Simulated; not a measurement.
According to r²SCAN (plane waves, PAW), Sn in the β-Sn type structure (I4_1/amd) relaxes to a = 5.858 Å, c = 3.215 Å.

Electronic character: metallic (no gap). Gap from r²SCAN with spin–orbit coupling: none (metallic).

The bulk modulus is 53.8 GPa. The relaxed-ion elastic constants in GPa are C11 = 78.5, C12 = 54.9, C13 = 34.0, C33 = 83.5, C44 = 27.0, C66 = 31.1. The elastic constants imply a Debye temperature near 199 K. The highest mode at Γ lies at 126 cm^-1.

Measured, for comparison: B₀ (GPa) 57.0 [temperature not stated; as given in Tao Chen, Fengbo Yuan, Jianchuan Liu et al., Physical Review Materials (2023), arXiv:2209.05059] against 53.8; C11 (GPa) 75.3 [temperature not stated; as given in Daniel N. Blaschke, Journal of Physics and Chemistry of Solids (2018), arXiv:1804.01586] against 78.5; C12 (GPa) 61.6 [temperature not stated; as given in Daniel N. Blaschke, Journal of Physics and Chemistry of Solids (2018), arXiv:1804.01586] against 54.9. The calculation is for a static lattice.

The cell was relaxed with r²SCAN under the symmetry of its start; of distortions, only those at the zone centre were tested. As this level gives no gap, shear constants depend on the k-mesh and smearing (Fermi–Dirac, 0.1 eV here). As this level gives no gap, phonon frequencies hold no LO–TO term and depend on the k-mesh and smearing (Fermi–Dirac, 0.1 eV here). Axis ratios of metals converge slowly with the k-mesh, so a and c are less sure than the volume. On the denser mesh and wider smearing of the elastic run this cell carries a stress of 0.5 GPa. Spin–orbit coupling is left out wherever it is not named.

Potentials: the later of the program's two PAW sets.
